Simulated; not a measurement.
# C₄H₄F₂: inputs that go wrong

Aim: try 3 inputs for C₄H₄F₂ as typed, read how each ends, and find what has to change.

Program: an electronic-structure code, Gaussian basis. Level of theory: the settings change from run to run. These are calculated values, not measurements.

## (1) The molecule

The geometry comes from an earlier relaxation with PBE0-D4 in a triple-zeta def2 set; it is a stationary point, not always the lowest conformer.

SMILES `FCC#CCF`, 10 atoms, charge 0, spin multiplicity 1.

Atoms are counted from 1 here; the program's logs count them from 0.

Bond lengths: F1–C2 1.381 Å, C2–C3 1.448 Å, C2–H7 1.095 Å, C2–H8 1.095 Å, C3–C4 1.201 Å, C4–C5 1.448 Å, C5–F6 1.381 Å, C5–H9 1.095 Å, C5–H10 1.095 Å. Angles: F1–C2–C3 111.7°, F1–C2–H7 108.0°, F1–C2–H8 107.9°, C3–C2–H7 110.0°, C3–C2–H8 110.3°, H7–C2–H8 108.6°, C2–C3–C4 179.1°, C3–C4–C5 179.1°, C4–C5–F6 111.7°, C4–C5–H9 110.0°, C4–C5–H10 110.3°, F6–C5–H9 108.0°, F6–C5–H10 107.9°, H9–C5–H10 108.6°.

## (2) Attempt 1

Input file in.yaml:

```yaml
crystal:
  periodic: [false, false, false]
  atoms:
    - {symbol: F, position_ang: [2.477275, 0.684082, -5.749226]}
    - {symbol: C, position_ang: [-0.078001, 1.411496, -4.276588]}
    - {symbol: C, position_ang: [-0.007454, 0.441594, -1.242009]}
    - {symbol: C, position_ang: [0.008488, -0.360735, 1.276436]}
    - {symbol: C, position_ang: [0.067362, -1.296689, 4.321905]}
    - {symbol: F, position_ang: [-1.317593, -3.973290, 4.702603]}
    - {symbol: H, position_ang: [-1.923127, 0.380203, -5.430042]}
    - {symbol: H, position_ang: [-0.341756, 3.802481, -4.385066]}
    - {symbol: H, position_ang: [2.344355, -1.521528, 5.072414]}
    - {symbol: H, position_ang: [-1.046730, 0.319963, 5.715956]}
basis:
  gaussian: {orbitals: "6-31++G**", fitting: {mean_field: def2-universal-jkfit}, nuclear_model: gaussian}
hamiltonian: {xc: {name: wB97X-V}}
scf: {lower_state_search: light}
```

Launch:

```console
dft run in.yaml --threads 4 --pin off --events-out ev --progress --plain --max-ram 10444MiB
```

Output:

```text
Functional definition: wB97X-V
  name "wB97X-V"
  cite "Mardirossian & Head-Gordon, Phys. Chem. Chem. Phys. 16, 9904 (2014) doi:10.1039/C3CP54374A"
  cite "Becke, J. Chem. Phys. 107, 8554 (1997) doi:10.1063/1.475007"
  cite "Vydrov & Van Voorhis, J. Chem. Phys. 133, 244103 (2010) doi:10.1063/1.3521275"
  parameter omega = 0.3/bohr
  parameter cx = 0.167
  parameter cx1 = 0.603
  parameter cx2 = 1.194
  parameter css0 = 0.556
  parameter css1 = -0.257
  parameter cos0 = 1.219
  parameter cos1 = -1.850
  parameter b = 6.0
  parameter c = 0.01
  exchange = spin_sum(e_x_unif_sr(omega)*poly(b97_u_x, 1 - cx, cx1, cx2)) + cx*exact_x_sr(omega) + exact_x_lr(omega)
  correlation = spin_sum(e_c_pw_same_spin*poly(b97_u_same, css0, css1))
      + integral(e_c_pw_opposite_spin*poly(b97_u_opposite, cos0, cos1)) + vv10(b, c)
526 factors; integrals over basis functions are off by at most 4.5e-1 eV
526 factors; integrals over basis functions are off by at most 3.4e-3 eV
mean field evaluation 1: about -9563.5916 eV, gradient 7.9e1 eV
mean field evaluation 2: about -8689.4137 eV, gradient 3.1e2 eV
mean field evaluation 4: about -8947.1620 eV, gradient 2.7e2 eV
mean field evaluation 8: about -9578.6482 eV, gradient 4.7e1 eV
mean field evaluation 16: about -9589.7540 eV, gradient 2.4e0 eV
mean field evaluation 32: about -9589.8396 eV, gradient 2.6e-3 eV
mean field evaluation 64: about -9589.8138 eV, gradient 5.0e-1 eV
mean field -9589.83964654 eV, -352.4201067837 hartree, gradient 5.7e-6 eV, S^2 0.000000; 6 other end points of the search recorded, 0 dependent functions left out
reference -9589.83964052 eV, -352.4201065622 hartree; 23, 23 occupied and 115, 115 virtual orbitals, 526 factors
Total energy: -9589.83964052 eV, -352.4201065622 hartree
```

Wall time 24 s (4 threads of Arm Neoverse V2, shared host); peak memory 0.27 GiB.

Diagnosis: The run converged, but a converged run isn't a right one. The geometry is stretched to more than twice its size. The shortest distance is 2.41 Å (C5–H10), against 1.09 Å in the relaxed molecule. Its energy is no property of the relaxed molecule. To mend it, use the relaxed coordinates.

## (3) Attempt 2

Input file in.yaml:

```yaml
crystal:
  periodic: [false, false, false]
  atoms:
    - {symbol: F, position_ang: [2.127897, 0.587604, -4.938394]}
    - {symbol: C, position_ang: [-0.067000, 1.212428, -3.673447]}
    - {symbol: C, position_ang: [-0.006403, 0.379314, -1.066844]}
    - {symbol: C, position_ang: [0.007291, -0.309859, 1.096416]}
    - {symbol: C, position_ang: [0.057862, -1.113812, 3.712373]}
    - {symbol: F, position_ang: [-1.131769, -3.412924, 4.039380]}
    - {symbol: H, position_ang: [-1.651902, 0.326582, -4.664226]}
    - {symbol: H, position_ang: [-0.293557, 3.266205, -3.766626]}
    - {symbol: H, position_ang: [2.013723, -1.306942, 4.357035]}
    - {symbol: H, position_ang: [-0.899106, 0.274838, 4.909816]}
basis:
  gaussian: {orbitals: def2-SVPD}
hamiltonian: {xc: {name: B3LYP5}}
output: {forces: true}
```

The command is unchanged.

Output:

```text
Functional definition: B3LYP5
  name "B3LYP5"
  cite "Stephens, Devlin, Chabalowski & Frisch, J. Phys. Chem. 98, 11623 (1994) doi:10.1021/j100096a001"
  cite "Becke, Phys. Rev. A 38, 3098 (1988) doi:10.1103/PhysRevA.38.3098"
  cite "Lee, Yang & Parr, Phys. Rev. B 37, 785 (1988) doi:10.1103/PhysRevB.37.785"
  cite "Vosko, Wilk & Nusair, Can. J. Phys. 58, 1200 (1980) doi:10.1139/p80-159"
  parameter a0 = 0.2
  parameter ax = 0.72
  parameter ac = 0.81
  exchange = (1 - a0 - ax)*slater_x + ax*b88_x + a0*exact_x
  correlation = (1 - ac)*vwn5_c + ac*lyp_c
1302 factors; their error is unknown
mean field evaluation 1: about -9565.6962 eV, gradient 8.1e1 eV
mean field evaluation 2: about -8625.5574 eV, gradient 3.4e2 eV
mean field evaluation 4: about -9213.4299 eV, gradient 3.0e2 eV
mean field evaluation 8: about -9592.6657 eV, gradient 3.0e0 eV
mean field evaluation 16: about -9592.9235 eV, gradient 3.1e-4 eV
mean field evaluation 32: about -9592.9235 eV, gradient 4.4e-9 eV
mean field evaluation 64: about -9592.9227 eV, gradient 5.2e-2 eV
mean field evaluation 96: about -9572.6450 eV, gradient 4.5e1 eV
mean field evaluation 128: about -9592.9194 eV, gradient 1.8e0 eV
mean field -9592.92346330 eV, -352.5334349592 hartree, gradient 4.4e-9 eV, S^2 0.000000; 10 other end points of the search recorded, 0 dependent functions left out
the calculation of the forces begins
reference -9592.92394696 eV, -352.5334527333 hartree; 23, 23 occupied and 135, 135 virtual orbitals, 1302 factors
Total energy: -9592.92394696 eV, -352.5334527333 hartree
Atom 0 at     2.127897     0.587604    -4.938394 Å, force    -1.696787     0.489267     0.982695 eV/Å
Atom 1 at    -0.067000     1.212428    -3.673447 Å, force    -0.993655     0.861340    -1.297158 eV/Å
Atom 2 at    -0.006403     0.379314    -1.066844 Å, force    -0.107253    -0.834319     2.435051 eV/Å
Atom 3 at     0.007291    -0.309859     1.096416 Å, force     0.116406     0.807592    -2.443665 eV/Å
Atom 4 at     0.057862    -1.113812     3.712373 Å, force     0.550660     0.427398     1.710610 eV/Å
Atom 5 at    -1.131769    -3.412924     4.039380 Å, force     0.915268     1.783861    -0.253535 eV/Å
Atom 6 at    -1.651902     0.326582    -4.664226 Å, force     2.320462     1.252495     1.363176 eV/Å
Atom 7 at    -0.293557     3.266205    -3.766626 Å, force     0.387760    -2.939118     0.068797 eV/Å
Atom 8 at     2.013723    -1.306942     4.357035 Å, force    -2.822770     0.208449    -0.894520 eV/Å
Atom 9 at    -0.899106     0.274838     4.909816 Å, force     1.329909    -2.056964    -1.671451 eV/Å
Dipole moment:    -0.477283     1.388229     0.445313 e Å
```

Wall time 18 s (4 threads of Arm Neoverse V2, shared host); peak memory 0.38 GiB.

**Diagnosis.** The run converged, but a converged run isn't a right one. The coordinates are in bohr but typed as ångström. The shortest distance is 2.07 Å (C5–H10), against 1.09 Å in the relaxed molecule. Its energy is no property of the relaxed molecule. Cure: take the coordinates from the file in ångström.

## (4) Attempt 3

Input file in.yaml:

```yaml
crystal:
  periodic: [false, false, false]
  atoms:
    - {symbol: F, position_ang: [1.125009, 0.214530, -2.594178]}
    - {symbol: C, position_ang: [0.067975, 0.667203, -1.936342]}
    - {symbol: C, position_ang: [-0.192650, 0.141039, -0.585633]}
    - {symbol: C, position_ang: [0.092901, -0.195097, 0.780998]}
    - {symbol: C, position_ang: [0.289081, -0.761624, 1.980440]}
    - {symbol: F, position_ang: [-0.632866, -1.837153, 2.065550]}
    - {symbol: H, position_ang: [-0.815631, 0.141997, -2.364131]}
    - {symbol: H, position_ang: [-0.101013, 1.672675, -1.891859]}
    - {symbol: H, position_ang: [0.992935, -0.795256, 2.405606]}
    - {symbol: H, position_ang: [-0.544457, 0.272939, 2.533047]}
basis:
  gaussian: {orbitals: def2-TZVP}
total_charge: 1
magnetization: {spin_polarized: true, initial_magnetization: 1}
hamiltonian: {xc: {name: B97}, pseudopotentials: {relativity: scalar}}
relax: {f_tol: 0.001, max_steps: 3}
output: {forces: true}
```

The command is unchanged.

Output:

```text
Functional definition: B97
  name "B97"
  cite "Becke, J. Chem. Phys. 107, 8554 (1997) doi:10.1063/1.475007"
  parameter cx = 0.1943
  parameter cx0 = 0.8094
  parameter cx1 = 0.5073
  parameter cx2 = 0.7481
  parameter css0 = 0.1737
  parameter css1 = 2.3487
  parameter css2 = -2.4868
  parameter cos0 = 0.9454
  parameter cos1 = 0.7471
  parameter cos2 = -4.5961
  exchange = spin_sum(e_x_unif_s*poly(b97_u_x, cx0, cx1, cx2)) + cx*exact_x
  correlation = spin_sum(e_c_pw_same_spin*poly(b97_u_same, css0, css1, css2))
      + integral(e_c_pw_opposite_spin*poly(b97_u_opposite, cos0, cos1, cos2))
1208 factors; their error is unknown
mean field evaluation 1: about -9626.9504 eV, gradient 5.0e1 eV
mean field evaluation 2: about -9610.3588 eV, gradient 8.3e1 eV
mean field evaluation 4: about -9635.7195 eV, gradient 8.5e0 eV
mean field evaluation 8: about -9636.1309 eV, gradient 2.8e-1 eV
mean field evaluation 16: about -9636.1421 eV, gradient 2.0e-2 eV
mean field evaluation 32: about -9636.1422 eV, gradient 5.8e-5 eV
mean field -9636.14215237 eV, -354.1216924879 hartree, gradient 6.5e-6 eV, S^2 0.771020; 4 other end points of the search recorded, 0 dependent functions left out
the calculation of the forces begins
reference -9636.14217607 eV, -354.1216933587 hartree; 23, 22 occupied and 187, 188 virtual orbitals, 1208 factors
relax step   1: F+E_penalty+E_count = -9636.14215237 eV  Δ(F+E_penalty+E_count) = +0.000e0 eV  max|allowed force component| = 2.241e1 eV/Å  Δτ_max = 0.0000 Å  (92 SCF iters, accepted)
these checks for a lower state are left out or cut short: starts, cluster_reference, orbital_swaps, neighbouring_geometries, increment
1208 factors; their error is unknown
mean field -9640.45562449 eV, -354.2802096644 hartree, gradient 2.1e-5 eV, S^2 0.755331; 0 other end points of the search recorded, 0 dependent functions left out
the calculation of the forces begins
reference -9640.45564778 eV, -354.2802105203 hartree; 23, 22 occupied and 187, 188 virtual orbitals, 1208 factors
relax step   2: F+E_penalty+E_count = -9640.45562449 eV  Δ(F+E_penalty+E_count) = -4.313e0 eV  max|allowed force component| = 4.111e0 eV/Å  Δτ_max = 0.1984 Å  (57 SCF iters, accepted)
these checks for a lower state are left out or cut short: starts, cluster_reference, orbital_swaps, neighbouring_geometries, increment
1208 factors; their error is unknown
mean field evaluation 64: about -9640.8919 eV, gradient 7.7e-4 eV
mean field -9640.89185553 eV, -354.2962408597 hartree, gradient 2.4e-5 eV, S^2 0.753279; 0 other end points of the search recorded, 0 dependent functions left out
the calculation of the forces begins
reference -9640.89187884 eV, -354.2962417162 hartree; 23, 22 occupied and 187, 188 virtual orbitals, 1208 factors
relax step   3: F+E_penalty+E_count = -9640.89185553 eV  Δ(F+E_penalty+E_count) = -4.362e-1 eV  max|allowed force component| = 2.007e0 eV/Å  Δτ_max = 0.1372 Å  (55 SCF iters, accepted)
Error: geometry relaxation did not converge after 3 steps: max|allowed force component| = 2.01e0 eV/Å (threshold 1.0e-3). Raise `relax.max_steps` over both its present limit and 3, loosen `relax.f_tol`, or start from a geometry closer to equilibrium. Where this run's directory can be resumed (`checkpoint.write`), a resume goes on for up to `relax.max_steps` more
```

Wall time 28 s (4 threads of Arm Neoverse V2, shared host); peak memory 0.62 GiB.

What is wrong: The run did not converge. The relaxation is allowed too few steps for its threshold. The start was also shaken off the relaxed geometry, so there is far to go. It also asks for charge 1 and multiplicity 2, another species or state than the molecule above. Fix: raise relax.max_steps, and set charge and spin to those of the species named.

## (5) Summary

```
attempt              level          ended                                                      cause  time
      1  wB97X-V/6-31++G**      converged      the geometry is stretched to more than twice its size  24 s
      2   B3LYP5/def2-SVPD      converged          the coordinates are in bohr but typed as ångström  18 s
      3      B97/def2-TZVP  not converged  the relaxation is allowed too few steps for its threshold  28 s
```

In words: 2 converged, 1 not converged. The dangerous case is the input that converges on a wrong geometry, charge, spin, basis or grid: often only a look at the input shows it.
